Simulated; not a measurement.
# The aluminium atom (doublet): density functionals in aug-cc-pVDZ

Aim: run the aluminium atom (doublet) with a set of functionals in one basis and compare levels, spin and time.

Method: aug-cc-pVDZ, all electrons in the functionals, frozen cores in the correlation of double hybrids and RPA; program: unnamed code, Gaussian basis.

Plan: SPW92, PBE, BLYP, revPBE, r2SCAN, B97M-V, PBE0, B3LYP, r2SCANh, r2SCAN0, BHLYP, CAM-B3LYP, wB97X-V, wB97M-V, HSE06, B2PLYP, PBE-QIDH, RPA-PBE.

### Step 1. The atom

A free atom, in its lowest state of this spin that the program finds.

1 atom, charge 0, spin multiplicity 2.

No dispersion term is added; B97M-V, wB97X-V, wB97M-V hold VV10 nonlocal correlation. B3LYP takes the VWN-RPA correlation. HSE06 is the plane-wave form.

### Step 2. SPW92 (unrestricted)

File in.yaml:

```yaml
crystal:
  periodic: [false, false, false]
  atoms:
    - {symbol: Al, position_ang: [0.000000, 0.000000, 0.000000]}
basis:
  gaussian: {orbitals: aug-cc-pVDZ}
magnetization: {spin_polarized: true, initial_magnetization: 1}
hamiltonian: {xc: {name: SPW92}}
```

Started as:

```
> dft run in.yaml --threads 1 --pin off --events-out ev --progress --plain --max-ram 2393MiB
```

Log:

```text
Functional definition: SPW92
  name "SPW92"
  cite "Dirac, Proc. Camb. Phil. Soc. 26, 376 (1930) doi:10.1017/S0305004100016108"
  cite "Slater, Phys. Rev. 81, 385 (1951) doi:10.1103/PhysRev.81.385"
  cite "Perdew & Wang, Phys. Rev. B 45, 13244 (1992) doi:10.1103/PhysRevB.45.13244"
  exchange = slater_x
  correlation = pw_c
232 factors; their error is unknown
mean field evaluation 1: about -6566.0386 eV, gradient 1.9e0 eV
mean field evaluation 2: about -6566.0979 eV, gradient 7.8e-1 eV
mean field evaluation 4: about -6566.0884 eV, gradient 9.8e-2 eV
mean field evaluation 8: about -6566.0885 eV, gradient 2.2e-5 eV
mean field evaluation 16: about -6566.0364 eV, gradient 1.7e0 eV
mean field evaluation 32: about -6566.0885 eV, gradient 4.0e-5 eV
mean field -6566.08849725 eV, -241.2993016195 hartree, gradient 2.2e-5 eV, S^2 0.751584; 3 other end points of the search recorded, 0 dependent functions left out
reference -6566.08854348 eV, -241.2993033181 hartree; 7, 6 occupied and 20, 21 virtual orbitals, 232 factors
Total energy: -6566.08854348 eV, -241.2993033181 hartree
```

It took 0.39 s on 1 thread of Arm Neoverse V2, shared host.

From the report: ⟨S²⟩ of the determinant 0.752 (pure doublet: 0.75).

### Step 3. PBE (unrestricted)

Edit in.yaml of step 2 so:

```diff
@@ -7,2 +7,3 @@
 magnetization: {spin_polarized: true, initial_magnetization: 1}
-hamiltonian: {xc: {name: SPW92}}
+hamiltonian: {xc: {name: PBE}}
+output: {orbitals: {seedname: orbitals}}
```

The command is unchanged.

Log:

```text
Functional definition: PBE
  name "PBE"
  cite "Perdew, Burke & Ernzerhof, Phys. Rev. Lett. 77, 3865 (1996) doi:10.1103/PhysRevLett.77.3865"
  parent pbe
  parameter kappa = 0.804
  parameter beta = 0.06672455060314922
  exchange = pbe_x(kappa = kappa, mu = beta*pi^2/3)
  correlation = pbe_c(beta = beta)
232 factors; their error is unknown
mean field evaluation 1: about -6591.1675 eV, gradient 2.0e0 eV
mean field evaluation 2: about -6591.2415 eV, gradient 7.3e-1 eV
mean field evaluation 4: about -6591.2495 eV, gradient 1.7e-2 eV
mean field evaluation 8: about -6591.2316 eV, gradient 5.3e-5 eV
mean field evaluation 16: about -6591.2316 eV, gradient 1.8e-5 eV
mean field -6591.23162049 eV, -242.2232943557 hartree, gradient 5.3e-5 eV, S^2 0.754875; 2 other end points of the search recorded, 0 dependent functions left out
reference -6591.23167817 eV, -242.2232964755 hartree; 7, 6 occupied and 20, 21 virtual orbitals, 232 factors
Total energy: -6591.23167817 eV, -242.2232964755 hartree
```

Run time: 0.54 s. Hardware: 1 thread of Arm Neoverse V2, shared host.

From the report: ⟨S²⟩ of the determinant 0.755 (pure doublet: 0.75).

### Step 4. BLYP (unrestricted)

Edit in.yaml of step 3 so:

```diff
@@ -7,3 +7,2 @@
 magnetization: {spin_polarized: true, initial_magnetization: 1}
-hamiltonian: {xc: {name: PBE}}
-output: {orbitals: {seedname: orbitals}}
+hamiltonian: {xc: {name: BLYP}}
```

Launched as before.

Log:

```text
Functional definition: BLYP
  name "BLYP"
  cite "Becke, Phys. Rev. A 38, 3098 (1988) doi:10.1103/PhysRevA.38.3098"
  cite "Lee, Yang & Parr, Phys. Rev. B 37, 785 (1988) doi:10.1103/PhysRevB.37.785"
  parameter beta = 0.0042
  parameter a = 0.04918
  parameter b = 0.132
  parameter c = 0.2533
  parameter d = 0.349
  exchange = b88_x(beta = beta)
  correlation = lyp_c(a = a, b = b, c = c, d = d)
232 factors; their error is unknown
mean field evaluation 1: about -6595.1189 eV, gradient 2.1e0 eV
mean field evaluation 2: about -6595.1886 eV, gradient 9.1e-1 eV
mean field evaluation 4: about -6595.2012 eV, gradient 1.5e-2 eV
mean field evaluation 8: about -6595.1834 eV, gradient 4.7e-5 eV
mean field evaluation 16: about -6595.1834 eV, gradient 4.2e-5 eV
mean field -6595.18339237 eV, -242.3685192939 hartree, gradient 9.8e-7 eV, S^2 0.753563; 1 other end points of the search recorded, 0 dependent functions left out
reference -6595.18365145 eV, -242.3685288149 hartree; 7, 6 occupied and 20, 21 virtual orbitals, 232 factors
Total energy: -6595.18365145 eV, -242.3685288149 hartree
```

Run time: 0.51 s. Hardware: 1 thread of Arm Neoverse V2, shared host.

From the report: ⟨S²⟩ of the determinant 0.754 (pure doublet: 0.75).

### Step 5. revPBE (unrestricted)

Edit in.yaml of step 4 so:

```diff
@@ -7,2 +7,2 @@
 magnetization: {spin_polarized: true, initial_magnetization: 1}
-hamiltonian: {xc: {name: BLYP}}
+hamiltonian: {xc: {name: revPBE}}
```

Launched as before.

Log:

```text
Functional definition: revPBE
  name "revPBE"
  cite "Zhang & Yang, Phys. Rev. Lett. 80, 890 (1998) doi:10.1103/PhysRevLett.80.890"
  cite "Perdew, Burke & Ernzerhof, Phys. Rev. Lett. 77, 3865 (1996) doi:10.1103/PhysRevLett.77.3865"
  parameter kappa = 1.245
  parameter beta = 0.06672455060314922
  exchange = pbe_x(kappa = kappa, mu = beta*pi^2/3)
  correlation = pbe_c(beta = beta)
232 factors; their error is unknown
mean field evaluation 1: about -6593.5429 eV, gradient 2.0e0 eV
mean field evaluation 2: about -6593.6193 eV, gradient 7.1e-1 eV
mean field evaluation 4: about -6593.6270 eV, gradient 1.8e-2 eV
mean field evaluation 8: about -6593.6091 eV, gradient 7.4e-5 eV
mean field evaluation 16: about -6593.6091 eV, gradient 9.1e-6 eV
mean field -6593.60907865 eV, -242.3106643318 hartree, gradient 7.4e-5 eV, S^2 0.755756; 3 other end points of the search recorded, 0 dependent functions left out
reference -6593.60915014 eV, -242.3106669590 hartree; 7, 6 occupied and 20, 21 virtual orbitals, 232 factors
Total energy: -6593.60915014 eV, -242.3106669590 hartree
```

Run time: 0.63 s. Hardware: 1 thread of Arm Neoverse V2, shared host.

From the report: ⟨S²⟩ of the determinant 0.756 (pure doublet: 0.75).

### Step 6. r2SCAN (unrestricted)

Edit in.yaml of step 5 so:

```diff
@@ -7,2 +7,2 @@
 magnetization: {spin_polarized: true, initial_magnetization: 1}
-hamiltonian: {xc: {name: revPBE}}
+hamiltonian: {xc: {name: r2SCAN}}
```

The command is unchanged.

Log:

```text
Functional definition: r2SCAN
  name "r2SCAN"
  cite "Furness, Kaplan, Ning, Perdew & Sun, J. Phys. Chem. Lett. 11, 8208 (2020) doi:10.1021/acs.jpclett.0c02405"
  cite "Furness, Kaplan, Ning, Perdew & Sun, J. Phys. Chem. Lett. 11, 9248 (2020) doi:10.1021/acs.jpclett.0c03077"
  parent r2scan
  parameter k0 = 0.174
  parameter k1 = 0.065
  parameter a1 = 4.9479
  exchange = r2scan_x(k0 = k0, k1 = k1, a1 = a1)
  correlation = r2scan_c
232 factors; their error is unknown
mean field evaluation 1: about -6593.9987 eV, gradient 2.1e0 eV
mean field evaluation 2: about -6594.0848 eV, gradient 5.6e-1 eV
mean field evaluation 4: about -6594.0898 eV, gradient 1.6e-2 eV
mean field evaluation 8: about -6594.0725 eV, gradient 4.8e-4 eV
mean field evaluation 16: about -6594.0723 eV, gradient 8.5e-2 eV
mean field evaluation 32: about -6594.0725 eV, gradient 1.9e-5 eV
mean field -6594.07249951 eV, -242.3276947341 hartree, gradient 3.0e-5 eV, S^2 0.761251; 3 other end points of the search recorded, 0 dependent functions left out
reference -6594.07252538 eV, -242.3276956849 hartree; 7, 6 occupied and 20, 21 virtual orbitals, 232 factors
Total energy: -6594.07252538 eV, -242.3276956849 hartree
```

It took 2.1 s on 1 thread of Arm Neoverse V2, shared host.

From the report: ⟨S²⟩ of the determinant 0.761 (pure doublet: 0.75).

### Step 7. B97M-V (unrestricted)

Edit in.yaml of step 6 so:

```diff
@@ -7,2 +7,2 @@
 magnetization: {spin_polarized: true, initial_magnetization: 1}
-hamiltonian: {xc: {name: r2SCAN}}
+hamiltonian: {xc: {name: B97M-V}}
```

The command is unchanged.

Log (excerpt; [...] marks lines left out):

```text
Functional definition: B97M-V
  name "B97M-V"
  cite "Mardirossian & Head-Gordon, J. Chem. Phys. 142, 074111 (2015) doi:10.1063/1.4907719"
  cite "Becke, J. Chem. Phys. 107, 8554 (1997) doi:10.1063/1.475007"
  cite "Vydrov & Van Voorhis, J. Chem. Phys. 133, 244103 (2010) doi:10.1063/1.3521275"
  # Of w^i u^j: cxij and so on, Table III.
[...]
  gx(w, u) = cx00 + cx01*u + cx02*u^2 + (cx10 + cx11*u)*w
  gss(w, u) = css00 + css02*u^2 + css10*w + (css32*w^3 + css42*w^4)*u^2
  gos(w, u) = cos00 + cos01*u + cos03*u^3 + cos10*w + cos32*w^3*u^2
[...]
      + integral(e_c_pw_mod_opposite_spin*gos(b97_w_opposite, b97_u_opposite)) + vv10(b, c)
232 factors; their error is unknown
[...]
mean field -6593.24079037 eV, -242.2971299871 hartree, gradient 7.6e-5 eV, S^2 0.752775; 3 other end points of the search recorded, 0 dependent functions left out
reference -6593.24087613 eV, -242.2971331384 hartree; 7, 6 occupied and 20, 21 virtual orbitals, 232 factors
Total energy: -6593.24087613 eV, -242.2971331384 hartree
```

Wall time 3 s (1 thread of Arm Neoverse V2, shared host).

From the report: ⟨S²⟩ of the determinant 0.753 (pure doublet: 0.75).

### Step 8. PBE0 (unrestricted)

Edit in.yaml of step 7 so:

```diff
@@ -7,2 +7,3 @@
 magnetization: {spin_polarized: true, initial_magnetization: 1}
-hamiltonian: {xc: {name: B97M-V}}
+hamiltonian: {xc: {name: PBE0}}
+output: {orbitals: {seedname: orbitals}}
```

Launched as before.

Log:

```text
Functional definition: PBE0
  name "PBE0"
  cite "Adamo & Barone, J. Chem. Phys. 110, 6158 (1999) doi:10.1063/1.478522"
  cite "Perdew, Burke & Ernzerhof, Phys. Rev. Lett. 77, 3865 (1996) doi:10.1103/PhysRevLett.77.3865"
  parent pbe
  parameter a = 0.25
  parameter kappa = 0.804
  parameter beta = 0.06672455060314922
  exchange = (1 - a)*pbe_x(kappa = kappa, mu = beta*pi^2/3) + a*exact_x
  correlation = pbe_c(beta = beta)
235 factors; their error is unknown
mean field evaluation 1: about -6591.7651 eV, gradient 1.7e0 eV
mean field evaluation 2: about -6591.8201 eV, gradient 4.3e-1 eV
mean field evaluation 4: about -6591.8237 eV, gradient 1.0e-2 eV
mean field evaluation 8: about -6591.8672 eV, gradient 2.4e-4 eV
mean field evaluation 16: about -6591.8672 eV, gradient 5.6e-3 eV
mean field evaluation 32: about -6591.8678 eV, gradient 1.3e-1 eV
mean field -6591.86723657 eV, -242.2466528159 hartree, gradient 1.0e-5 eV, S^2 0.756667; 2 other end points of the search recorded, 0 dependent functions left out
reference -6591.86727837 eV, -242.2466543520 hartree; 7, 6 occupied and 20, 21 virtual orbitals, 235 factors
Total energy: -6591.86727837 eV, -242.2466543520 hartree
```

Wall time 0.72 s (1 thread of Arm Neoverse V2, shared host).

From the report: ⟨S²⟩ of the determinant 0.757 (pure doublet: 0.75).

### Step 9. B3LYP (unrestricted)

Edit in.yaml of step 8 so:

```diff
@@ -7,3 +7,2 @@
 magnetization: {spin_polarized: true, initial_magnetization: 1}
-hamiltonian: {xc: {name: PBE0}}
-output: {orbitals: {seedname: orbitals}}
+hamiltonian: {xc: {name: B3LYP}}
```

Launched as before.

Log (excerpt; [...] marks lines left out):

```text
Functional definition: B3LYP
  name "B3LYP"
  cite "Stephens, Devlin, Chabalowski & Frisch, J. Phys. Chem. 98, 11623 (1994) doi:10.1021/j100096a001"
  cite "Becke, Phys. Rev. A 38, 3098 (1988) doi:10.1103/PhysRevA.38.3098"
  cite "Lee, Yang & Parr, Phys. Rev. B 37, 785 (1988) doi:10.1103/PhysRevB.37.785"
  cite "Vosko, Wilk & Nusair, Can. J. Phys. 58, 1200 (1980) doi:10.1139/p80-159"
[...]
235 factors; their error is unknown
[...]
mean field -6595.58941823 eV, -242.3834404688 hartree, gradient 8.8e-6 eV, S^2 0.754472; 1 other end points of the search recorded, 0 dependent functions left out
reference -6595.58961590 eV, -242.3834477330 hartree; 7, 6 occupied and 20, 21 virtual orbitals, 235 factors
Total energy: -6595.58961590 eV, -242.3834477330 hartree
```

Run time: 0.57 s. Hardware: 1 thread of Arm Neoverse V2, shared host.

From the report: ⟨S²⟩ of the determinant 0.754 (pure doublet: 0.75).

### Step 10. r2SCANh (unrestricted)

Edit in.yaml of step 9 so:

```diff
@@ -7,2 +7,2 @@
 magnetization: {spin_polarized: true, initial_magnetization: 1}
-hamiltonian: {xc: {name: B3LYP}}
+hamiltonian: {xc: {name: r2SCANh}}
```

Launched as before.

Log (excerpt; [...] marks lines left out):

```text
Functional definition: r2SCANh
  name "r2SCANh"
  cite "Bursch, Neugebauer, Ehlert & Grimme, J. Chem. Phys. 156, 134105 (2022) doi:10.1063/5.0086040"
  cite "Furness, Kaplan, Ning, Perdew & Sun, J. Phys. Chem. Lett. 11, 8208 (2020) doi:10.1021/acs.jpclett.0c02405"
  cite "Furness, Kaplan, Ning, Perdew & Sun, J. Phys. Chem. Lett. 11, 9248 (2020) doi:10.1021/acs.jpclett.0c03077"
  parent r2scan
[...]
232 factors; their error is unknown
[...]
mean field -6594.05640864 eV, -242.3271034055 hartree, gradient 4.1e-5 eV, S^2 0.761380; 2 other end points of the search recorded, 0 dependent functions left out
reference -6594.05643149 eV, -242.3271042454 hartree; 7, 6 occupied and 20, 21 virtual orbitals, 232 factors
Total energy: -6594.05643149 eV, -242.3271042454 hartree
```

It took 1.8 s on 1 thread of Arm Neoverse V2, shared host.

From the report: ⟨S²⟩ of the determinant 0.761 (pure doublet: 0.75).

[end of part 1 of 2]
